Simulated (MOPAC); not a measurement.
# C3H5N (propanenitrile): PM3

Aim: the adiabatic ionisation energy of C3H5N (propanenitrile) at PM3, from 2 runs. 

Program for the calculation: MOPAC 23.2.5.

5 further runs of the same task are left out: 5 set aside as unsound or not needed.

**The experiment to reproduce.**

From NIST CCCBDB, for the gas: dipole moment 4.02 D.

From CRC Handbook of Chemistry and Physics, for the gas at 298.15 K: heat of formation 12.4 kcal/mol.

The results are compared with them further down.

## (1) Starting point

The species is C3H5N (9 atoms), meant as a singlet with charge 0. SMILES: `CCC#N`. All atoms were displaced at random from a relaxed shape. The run starts from this shape.

Bond lengths: C1–C2 1.533 Å, C2–C3 1.450 Å, C3–N4 1.158 Å, C1–H5 1.088 Å, C1–H6 1.098 Å, C1–H7 1.096 Å, C2–H8 1.087 Å, C2–H9 1.124 Å. Some angles: C1–C2–C3 113.1°, C2–C3–N4 177.2°, C1–C2–H8 110.1°, C1–C2–H9 110.3°, C3–C2–H8 110.4°, C3–C2–H9 107.4°, C2–C1–H5 111.1°, C2–C1–H6 110.3°, C2–C1–H7 110.3°, H8–C2–H9 105.3°.

## (2) A geometry optimisation at PM3

c3h5n.mop reads:

```
SINGLET MULLIK EF DISP GNORM=0.05 BONDS CYCLES=300 PM3 AUX(PRECISION=6) T=10M THREADS=1

CCC#N
C     -0.415199     0.823972    -0.442685
C     -0.114084    -0.331245     0.519709
C      0.999031    -1.154832     0.087918
N      1.861960    -1.819199    -0.306618
H     -0.671778     0.452414    -1.432561
H     -1.236028     1.440479    -0.053071
H      0.467809     1.462521    -0.558001
H     -1.002983    -0.940367     0.660325
H      0.138401     0.066280     1.540740
```

On the command line:

```sh
$ mopac c3h5n.mop
```

c3h5n.out:

```text
MOPAC v23.2.5
PM3 CALCULATION RESULTS

 *  PM3        - The PM3 Hamiltonian to be used
 *  SINGLET    - SPIN STATE DEFINED AS A SINGLET
 *  EF         - USE EF ROUTINE FOR MINIMUM SEARCH
 *  THREADS=1  - MULTI-THREADING NOT USED
 *  CYCLES=    - DO A MAXIMUM OF 300 STEPS
 *  GNORM      - EXIT WHEN GRADIENT NORM DROPS BELOW 0.050
 *  AUX        - OUTPUT AUXILIARY INFORMATION
 *  DISP       - PRINT DISPERSION AND HYDROGEN BOND ENERGIES
 *  BONDS      - FINAL BOND-ORDER MATRIX TO BE PRINTED
 *  MULLIK     - THE MULLIKEN ANALYSIS TO BE PERFORMED
SINGLET MULLIK EF DISP GNORM=0.05 BONDS CYCLES=300 PM3 AUX(PRECISION=6) T=10M THREADS=1

 CCC#N
   ATOM   CHEMICAL          X               Y               Z
  NUMBER   SYMBOL      (ANGSTROMS)     (ANGSTROMS)     (ANGSTROMS)

     1       C         -0.41519900  *   0.82397200  *  -0.44268500  *
     2       C         -0.11408400  *  -0.33124500  *   0.51970900  *
     3       C          0.99903100  *  -1.15483200  *   0.08791800  *
     4       N          1.86196000  *  -1.81919900  *  -0.30661800  *
     5       H         -0.67177800  *   0.45241400  *  -1.43256100  *
     6       H         -1.23602800  *   1.44047900  *  -0.05307100  *
     7       H          0.46780900  *   1.46252100  *  -0.55800100  *
     8       H         -1.00298300  *  -0.94036700  *   0.66032500  *
     9       H          0.13840100  *   0.06628000  *   1.54074000  *

          CARTESIAN COORDINATES

    NO.       ATOM           X           Y           Z

     1         C         -0.4152      0.8240     -0.4427
     2         C         -0.1141     -0.3312      0.5197
     3         C          0.9990     -1.1548      0.0879
     4         N          1.8620     -1.8192     -0.3066
     5         H         -0.6718      0.4524     -1.4326
     6         H         -1.2360      1.4405     -0.0531
     7         H          0.4678      1.4625     -0.5580
     8         H         -1.0030     -0.9404      0.6603
     9         H          0.1384      0.0663      1.5407

           Empirical Formula: C3 H5 N  =     9 atoms

      MOLECULAR POINT GROUP   :   Cs

 SINGLET STATE CALCULATION

      RHF CALCULATION, NO. OF DOUBLY OCCUPIED LEVELS = 11

          Geometry optimization using EF

          DIAGONAL MATRIX USED AS START HESSIAN

 CYCLE:     1 TIME:   0.000 TIME LEFT: 10.00M  GRAD.:    41.127 HEAT:  19.25801
 CYCLE:     2 TIME:   0.008 TIME LEFT: 10.00M  GRAD.:    44.958 HEAT:  19.15834
 CYCLE:     3 TIME:   0.000 TIME LEFT: 10.00M  GRAD.:    48.731 HEAT:  19.03845
 CYCLE:     4 TIME:   0.000 TIME LEFT: 10.00M  GRAD.:    57.331 HEAT:  18.87266
 CYCLE:     5 TIME:   0.008 TIME LEFT: 10.00M  GRAD.:    19.509 HEAT:  18.60586
 CYCLE:     6 TIME:   0.000 TIME LEFT: 10.00M  GRAD.:    14.247 HEAT:  18.57456
 CYCLE:     7 TIME:   0.000 TIME LEFT: 10.00M  GRAD.:     4.811 HEAT:  18.51892
 CYCLE:     8 TIME:   0.000 TIME LEFT: 10.00M  GRAD.:     3.562 HEAT:  18.51395
 CYCLE:     9 TIME:   0.008 TIME LEFT: 10.00M  GRAD.:     2.872 HEAT:  18.51103
 CYCLE:    10 TIME:   0.000 TIME LEFT: 10.00M  GRAD.:     1.024 HEAT:  18.50828
 CYCLE:    11 TIME:   0.000 TIME LEFT: 10.00M  GRAD.:     0.764 HEAT:  18.50774
 CYCLE:    12 TIME:   0.000 TIME LEFT: 10.00M  GRAD.:     0.475 HEAT:  18.50744
 CYCLE:    13 TIME:   0.000 TIME LEFT: 10.00M  GRAD.:     0.284 HEAT:  18.50726
 CYCLE:    14 TIME:   0.000 TIME LEFT: 10.00M  GRAD.:     0.257 HEAT:  18.50709
 CYCLE:    15 TIME:   0.008 TIME LEFT: 10.00M  GRAD.:     0.251 HEAT:  18.50692
 CYCLE:    16 TIME:   0.000 TIME LEFT: 10.00M  GRAD.:     0.235 HEAT:  18.50682
 CYCLE:    17 TIME:   0.000 TIME LEFT: 10.00M  GRAD.:     0.201 HEAT:  18.50673
 CYCLE:    18 TIME:   0.000 TIME LEFT: 10.00M  GRAD.:     0.166 HEAT:  18.50667
 CYCLE:    19 TIME:   0.000 TIME LEFT: 10.00M  GRAD.:     0.162 HEAT:  18.50660
 CYCLE:    20 TIME:   0.008 TIME LEFT: 10.00M  GRAD.:     0.105 HEAT:  18.50658
 CYCLE:    21 TIME:   0.000 TIME LEFT: 10.00M  GRAD.:     0.076 HEAT:  18.50657
 CYCLE:    22 TIME:   0.000 TIME LEFT: 10.00M  GRAD.:     0.063 HEAT:  18.50656
 CYCLE:    23 TIME:   0.000 TIME LEFT: 10.00M  GRAD.:     0.051 HEAT:  18.50656
 CYCLE:    24 TIME:   0.000 TIME LEFT: 10.00M  GRAD.:     0.057 HEAT:  18.50656
 CYCLE:    25 TIME:   0.000 TIME LEFT: 10.00M  GRAD.:     0.060 HEAT:  18.50656
 CYCLE:    26 TIME:   0.008 TIME LEFT: 10.00M  GRAD.:     0.128 HEAT:  18.50659
 CYCLE:    27 TIME:   0.000 TIME LEFT: 10.00M  GRAD.:     0.080 HEAT:  18.50657
 CYCLE:    28 TIME:   0.000 TIME LEFT: 10.00M  GRAD.:     0.063 HEAT:  18.50657
 CYCLE:    29 TIME:   0.000 TIME LEFT: 10.00M  GRAD.:     0.045 HEAT:  18.50657

     GRADIENT =  0.04458 IS LESS THAN CUTOFF =  0.05000

 -------------------------------------------------------------------------------
 SINGLET MULLIK EF DISP GNORM=0.05 BONDS CYCLES=300 PM3 AUX(PRECISION=6) T=10M THREADS=1

 CCC#N

     GEOMETRY OPTIMISED USING EIGENVECTOR FOLLOWING (EF).
     SCF FIELD WAS ACHIEVED

                              PM3 CALCULATION

          FINAL HEAT OF FORMATION =         18.50657 KCAL/MOL =      77.43150 KJ/MOL

          TOTAL ENERGY            =     -13704.79162 KCAL/MOL = ELECTRONIC ENERGY + CORE-CORE REPULSION
          ENERGY OF ATOMS         =      13723.29819 KCAL/MOL
                              SUM =         18.50657 KCAL/MOL
          DISPERSION ENERGY       =          0.00000 KCAL/MOL
                              SUM =         18.50657 KCAL/MOL = FINAL HEAT OF FORMATION

          TOTAL ENERGY            =       -594.29601 EV
          ELECTRONIC ENERGY       =      -1863.65579 EV
          CORE-CORE REPULSION     =       1269.35978 EV
          COSMO AREA              =        101.63 SQUARE ANGSTROMS
          COSMO VOLUME            =         84.03 CUBIC ANGSTROMS

          GRADIENT NORM           =          0.04458          =       0.01486 PER ATOM
          IONIZATION POTENTIAL    =         12.012616 EV
          HOMO LUMO ENERGIES (EV) =        -12.013  1.423
          NO. OF FILLED LEVELS    =         11
          MOLECULAR WEIGHT        =         55.0792         POINT GROUP:  Cs

          MOLECULAR DIMENSIONS (Angstroms)

            Atom       Atom       Distance
            H     6    N     4     4.48244
            H     5    H     9     3.02367
            H     7    H     8     2.87194

          SCF CALCULATIONS        =         34

          WALL-CLOCK TIME         =      0.062 SECONDS
          COMPUTATION TIME        =      0.057 SECONDS

   ATOM   CHEMICAL          X               Y               Z
  NUMBER   SYMBOL      (ANGSTROMS)     (ANGSTROMS)     (ANGSTROMS)

     1       C         -0.39841126  *   0.81162108  *  -0.43442774  *
     2       C         -0.11339495  *  -0.32149804  *   0.52985288  *
     3       C          0.98284636  *  -1.14884683  *   0.06835384  *
     4       N          1.85921590  *  -1.81182185  *  -0.30022859  *
     5       H         -0.67353742  *   0.44171233  *  -1.43056301  *
     6       H         -1.23137378  *   1.42663416  *  -0.07008993  *
     7       H          0.46940812  *   1.47235514  *  -0.55767967  *
     8       H         -1.00580467  *  -0.96621947  *   0.66005175  *
     9       H          0.14249774  *   0.06767167  *   1.53590887  *

                             CARTESIAN COORDINATES

   1    C       -0.398411257     0.811621083    -0.434427737
   2    C       -0.113394947    -0.321498037     0.529852884
   3    C        0.982846357    -1.148846832     0.068353844
   4    N        1.859215903    -1.811821854    -0.300228593
   5    H       -0.673537419     0.441712334    -1.430563011
   6    H       -1.231373784     1.426634164    -0.070089931
   7    H        0.469408122     1.472355138    -0.557679674
   8    H       -1.005804672    -0.966219466     0.660051753
   9    H        0.142497736     0.067671670     1.535908872

           Empirical Formula: C3 H5 N  =     9 atoms

      MOLECULAR POINT GROUP   :   Cs

                  EIGENVALUES
 -36.40716 -29.63463 -24.24255 -17.68210 -16.44355 -15.30543 -13.47506 -13.44882
 -12.49620 -12.40364 -12.01262   1.42318   1.44742   2.03673   3.10123   3.34567
   3.58979   4.06363   4.12472   4.23520   6.71163

              NET ATOMIC CHARGES AND DIPOLE CONTRIBUTIONS

  ATOM NO.   TYPE          CHARGE      No. of ELECS.   s-Pop       p-Pop
    1          C          -0.113881        4.1139     1.13697     2.97691
    2          C           0.057474        3.9425     1.11538     2.82715
    3          C          -0.157925        4.1579     1.28354     2.87438
    4          N          -0.068976        5.0690     1.74609     3.32289
    5          H           0.050414        0.9496     0.94959
    6          H           0.047423        0.9526     0.95258
    7          H           0.050429        0.9496     0.94957
    8          H           0.067503        0.9325     0.93250
    9          H           0.067540        0.9325     0.93246
 DIPOLE           X         Y         Z       TOTAL
 POINT-CHG.    -1.785     1.436     0.646     2.380
 HYBRID        -0.662     0.483     0.299     0.872
 SUM           -2.447     1.919     0.945     3.250

          ATOMIC ORBITAL ELECTRON POPULATIONS

     Atom    s        px        py        pz
    1  C   1.13697   1.01771   0.97032   0.98888
    2  C   1.11538   0.91071   0.93795   0.97849
    3  C   1.28354   0.96096   0.95751   0.95592
    4  N   1.74609   1.14024   1.10756   1.07508
    5  H   0.94959
    6  H   0.95258
    7  H   0.94957
    8  H   0.93250
    9  H   0.93246

          BONDING CONTRIBUTION OF EACH M.O.

  1.7737  1.6872  1.9144  1.9751  2.0268  2.0611  1.9576  2.0087  1.9948  0.3924
  2.0023 -2.0111 -2.0049 -2.0295 -2.0307 -1.9579 -2.0177 -1.9720 -1.9173 -1.9741
 -1.8791

            (VALENCIES)   BOND ORDERS

     1  C     (3.975)     2  C 0.990     5  H 0.987     7  H 0.987     6  H 0.987     4  N 0.016

     2  C     (3.939)     1  C 0.990     3  C 0.979     8  H 0.967     9  H 0.967     4  N 0.030

     3  C     (3.908)     4  N 2.910     2  C 0.979

     4  N     (2.989)     3  C 2.910     2  C 0.030     1  C 0.016     8  H 0.016     9  H 0.016

     5  H     (0.997)     1  C 0.987

     6  H     (0.998)     1  C 0.987

     7  H     (0.997)     1  C 0.987

     8  H     (0.995)     2  C 0.967     4  N 0.016

     9  H     (0.995)     2  C 0.967     4  N 0.016

           MULLIKEN POPULATION ANALYSIS

        MULLIKEN POPULATIONS AND CHARGES

      NO.  ATOM   POPULATION      CHARGE
        1    C     4.316914     -0.316914
        2    C     4.085237     -0.085237
        3    C     4.144028     -0.144028
        4    N     5.094089     -0.094089
        5    H     0.879724      0.120276
        6    H     0.883574      0.116426
        7    H     0.879706      0.120294
        8    H     0.858388      0.141612
        9    H     0.858341      0.141659

          Chemical-Potential Equalization

          Energy                    =                  NaN   kcal/mol
          Pot(1)                    =                  NaN   eV
          Dipole correction(1)      =                  NaN   au

 *                    *
 * JOB ENDED NORMALLY *
 *                    *

 TOTAL JOB TIME:             0.06 SECONDS

 == MOPAC DONE ==
```

Run time: 0.08 s. Hardware: 1 thread of Arm Neoverse N1, shared host.

The path in brief:

```
step  energy from the first frame kept (eV)  largest force (eV/Å)
   0                                 0.0000                1.1281
   2                                -0.0095                1.0976
   4                                -0.0283                0.4835
   6                                -0.0320                0.1431
   8                                -0.0324                0.0794
  10                                -0.0325                0.0175
  12                                -0.0326                0.0062
  14                                -0.0326                0.0055
  16                                -0.0326                0.0042
  18                                -0.0326                0.0032
  20                                -0.0326                0.0021
  22                                -0.0326                0.0015
  24                                -0.0326                0.0015
  26                                -0.0326                0.0016
  28                                -0.0326                0.0012
```

After the run. Bond lengths: C1–C2 1.515 Å, C2–C3 1.449 Å, C3–N4 1.159 Å, C1–H5 1.098 Å, C1–H6 1.098 Å, C1–H7 1.098 Å, C2–H8 1.109 Å, C2–H9 1.109 Å. Some angles: C1–C2–C3 111.5°, C2–C3–N4 179.9°, C1–C2–H8 111.0°, C1–C2–H9 111.0°, C3–C2–H8 108.3°, C3–C2–H9 108.4°, C2–C1–H5 111.9°, C2–C1–H6 110.5°, C2–C1–H7 111.9°, H8–C2–H9 106.5°.

(Continued in part 2 of 2.)
